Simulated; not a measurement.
## Formation enthalpy from the binary oxides (BaO + TiO2 → BaTiO3), by level of theory

Reference value: -0.333 eV/atom (measured, 298 K, difference of tabulated 298 K formation enthalpies; as tabulated in Wang et al. (2021), doi:10.1038/s41598-021-94550-5, and Friedrich et al. (2018), arXiv:1811.08952).

Problem. For tetragonal BaTiO3 (P4mm), rock-salt BaO and anatase TiO2, what do PBE, PBE-D3(BJ), PBE-D4 give, and how far is each from the reference?

Solution. 
| level (code) | value (eV/atom) | difference (eV/atom) |
|---|---|---|
| PBE | -0.265 | +0.068 |
| PBE-D3(BJ) | -0.300 | +0.033 |
| PBE-D4 | -0.287 | +0.046 |

Of these levels PBE-D3(BJ) (+0.033 eV/atom) comes nearest. Farthest off: PBE (+0.068 eV/atom). Within 0.05 eV/atom: PBE-D3(BJ), PBE-D4.

The reference has no zero-point or thermal correction, while the calculations are for a static lattice, so the differences are not the levels' errors alone.  Each level is taken at its own relaxed cell. The program's density-functional and Hartree–Fock values are scalar-relativistic unless marked +SOC, with PAW data made under PBE.

Differences are worked out from the printed values.

The program is a quantum-chemistry and plane-wave code.
